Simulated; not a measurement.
## Computed properties of ScCuO₂

ScCuO2:
```xyz
4
Lattice="1.6078 0.9283 5.6774 -1.6078 0.9283 5.6774 0.0000 -1.8566 5.6774" Properties=species:S:1:pos:R:3 pbc="T T T"
Sc     0.0000     0.0000     8.5161
Cu     0.0000     0.0000     0.0000
O      0.0000     0.0000    15.2104
O      0.0000     0.0000     1.8217
```

Space group R-3m (No. 166); conventional cell a = 3.2157 Å, b = 3.2157 Å, c = 17.0321 Å, α = 90.00°, β = 90.00°, γ = 120.00°.

Method: the unnamed program at the r²SCAN level (PAW). Geometry: relaxed at this level of theory. Other levels are named where they apply.

### Cell and energy

- Volume per atom: 12.71 Å³
- Density: 4.59 g/cm³
- Formation energy from the elements (no fitted shifts): -2.58 eV/atom

### Electronic structure

- Band gap = 2.47 eV (direct)
- Valence-band maximum = at L
- Conduction-band minimum = at L (3 equivalent valleys)
- Electron effective mass = 0.35, 0.97, 2.0 mₑ (principal values)
- HSE06 gap on the r²SCAN cell = 3.64 eV

### Mechanics

* **Bulk modulus (Birch–Murnaghan fit)**: 143 GPa
* **Pressure derivative B′**: 3.9

### Charges

Bader charges: Sc +2.09, Cu +0.58, O -1.34 e

Measured values beside these (the calculation is for a static lattice, so differences also hold thermal and zero-point effects unless the basis says static lattice):

| quantity | measured | r²SCAN | basis and source |
|---|---|---|---|
| gap (eV) | 3.93 | 2.47; HSE06 3.64 | optical gap; temperature not stated; as given in Xiaoming Wang, Weiwei Meng, Yanfa Yan, Journal of Applied Physics (2017), arXiv:1706.03877 |

The workflow started from a Materials Project entry (that database holds measured and hypothetical structures alike); the Crystallography Open Database files this formula in space group No. 166, but the cells were not matched. Its standing as an ambient phase is unchecked. The r²SCAN relaxation kept the symmetry of its start; its stability against distortions is not shown here. The run is not spin-polarised. No Hubbard U is applied. The references are the lowest solids computed at this level, not always the standard phases (solids in place of the gases).

Potentials: the later of the program's two PAW sets.
